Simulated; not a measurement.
Q: AlNi (CsCl type, Pm-3m) is relaxed with r²SCAN (plane waves, PAW). What lattice parameters of the conventional cell result?

A: a = 2.863 Å.

Measured, for comparison: a (Å) 2.882 [static lattice; 0 K; as given in H. Levämäki, M. P. J. Punkkinen, K. Kokko et al., Physical Review B (2014), arXiv:1402.3671] against 2.863. The calculation is for a static lattice.

The cell was relaxed with r²SCAN under the symmetry of its start. The workflow began spin-polarised and lost its moments. The cell computed holds one magnetic atom, so no antiferromagnetic order was within reach.

Potentials: the later of the program's two PAW sets.
